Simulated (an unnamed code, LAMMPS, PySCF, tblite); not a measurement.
# Ladder of methods for the bulk modulus B0 of 3C-SiC

Reference value: 229 GPa (measured, 0 K value with the zero-point phonon effect removed; as tabulated in Mejia-Rodriguez and Trickey (2018), arXiv:1807.09216).

### Question
What do MEAM SiC.meam, GFN1-xTB, LDA, PBE, PBE-D3(BJ), rVV10, r²SCAN, PBE0, r²SCANh, Hartree–Fock, MP2, CCSD(T) give, and how far is each from the reference?

### Answer

| level (code) | value (GPa) | cell (Å³/atom) | error (%) |
|---|---|---|---|
| MEAM SiC.meam (LAMMPS) | 211 | 10.36 | -7.9 |
| GFN1-xTB (tblite) | 205 | 11.27 | -10.5 |
| LDA (unnamed code) | 230 | 10.14 | +0.4 |
| PBE (unnamed code) | 213 | 10.50 | -7.0 |
| PBE-D3(BJ) (unnamed code) | 221 | 10.28 | -3.5 |
| rVV10 (unnamed code) | 205 | 10.61 | -10.5 |
| r²SCAN (unnamed code) | 227 | 10.33 | -0.9 |
| PBE0 (unnamed code) | 233 | 10.27 | +1.7 |
| r²SCANh (unnamed code) | 233 | 10.28 | +1.7 |
| Hartree–Fock (unnamed code) | 245 | 10.41 | +7.0 |
| MP2 (PySCF) | 233 ± 7 | 10.26 | +1.7 |
| CCSD(T) (PySCF) | 226 ± 7 | 10.36 | -1.3 |

Once the reference is moved by up to 1.7 % (a margin picked here for doubts on the reference and the settings) and values within 1.7 % count as equal, the nearest can be LDA (+0.4 %), r²SCAN (-0.9 %), CCSD(T) (-1.3 %), PBE0 (+1.7 %), r²SCANh (+1.7 %), MP2 (+1.7 %) or PBE-D3(BJ) (-3.5 %). By the same margin the farthest can be rVV10 (-10.5 %), GFN1-xTB (-10.5 %) or Hartree–Fock (+7.0 %). Within 15 %: MEAM SiC.meam, GFN1-xTB, LDA, PBE, PBE-D3(BJ), rVV10, r²SCAN, PBE0, r²SCANh, Hartree–Fock, MP2, CCSD(T).

A ± on a computed value is a rough bar: the spread of its extrapolation, a floor set from checks against published values, or a statistical error. GFN1-xTB: the method was fitted mainly to molecules. GFN1-xTB: the run uses a supercell at the zone centre in place of a k mesh. Each level is taken at its own relaxed cell. Cutoffs and k meshes differ between the levels. The unnamed code's density-functional and Hartree–Fock values are scalar-relativistic unless marked +SOC, with PAW data made under PBE.

Empirical potentials (MEAM SiC.meam) are fitted to chosen data: where that held the value shown, agreement is built in, and what lay outside the fit can be far off.

Differences are worked out from the printed values.

The unnamed code is a program for electronic structure.
